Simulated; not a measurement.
SnS:
```
SnS
1.0
    8.01205     0.00000     0.00000
    0.00000     3.96684     0.00000
    0.00000     0.00000     5.85270
Sn S
4 4
Direct
  0.60911   0.25000   0.68863
  0.10911   0.25000   0.81137
  0.39089   0.75000   0.31137
  0.89089   0.75000   0.18863
  0.66751   0.25000   0.13181
  0.16751   0.25000   0.36819
  0.33249   0.75000   0.86819
  0.83249   0.75000   0.63181
```

This is the PBEsol-relaxed structure. Cartesian axes are those of the cell as given.

Question: All from PBEsol in a plane-wave PAW code, unless another level is named. Give the Poisson's ratio.

Answer: 0.23.

Question: What about the elastic constants (relaxed ions, GPa)?

Answer: C11 = 48.6, C22 = 83.2, C33 = 97.2, C12 = 33.2, C13 = 21.8, C23 = 29.8, C44 = 27.9, C55 = 27.8, C66 = 46.3.

Space group Pnma. The cell was relaxed with PBEsol under the symmetry of its start; of distortions, only those at the zone centre were tested. The volume moved by 38 % from the start of the relaxation. The measured gap is 1.08 eV (compiled measured gap; kind and temperature not stated; temperature not stated; as given in Manish Kothakonda, Aaron D. Kaplan, Eric B. Isaacs et al., ACS Materials Au (2022), arXiv:2208.02841), which this level misses. As this level gives no gap, shear constants depend on the k-mesh and smearing (Fermi–Dirac, 0.1 eV here). Spin–orbit coupling is left out wherever it is not named.

Potentials: the later of the program's two PAW sets.
